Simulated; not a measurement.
AgI (wurtzite, P6_3mc), PBE in a plane-wave PAW code, all energies at zero smearing, with the estimated change up to a 700 eV cutoff added, with one set of potentials and settings (totals compare only within such a set). Cell of 4 atoms (2 Ag, 2 I): -30208.018 eV.

```json
[
 {"element": "Ag", "reference phase": "R-3m, 3 atoms in the cell", "E (eV/atom)": "-7590.5531"},
 {"element": "I", "reference phase": "Cmce, 4 atoms in the cell", "E (eV/atom)": "-7512.9095"}
]
```

Formation energy per atom, worked out: (-30208.018 − 2×(-7590.5531) − 2×(-7512.9095))/4 = -0.273 eV/atom (-26 kJ per mol of atoms), at 0 K, without zero-point energy or fitted corrections.

Measured, for comparison: ΔH_f (eV/atom) -0.32 [room temperature; 298 K; as given in Amanda Wang, Ryan Kingsbury, Matthew McDermott et al., Scientific Reports (2021), doi:10.1038/s41598-021-94550-5] against -0.27. The calculation is for a static lattice.

The cell was relaxed with PBE under the symmetry of its start. No spin polarisation was allowed. The references are the lowest solids computed at this level, not always the standard phases. Spin–orbit coupling is left out wherever it is not named.

Potentials: the later of the program's two PAW sets.
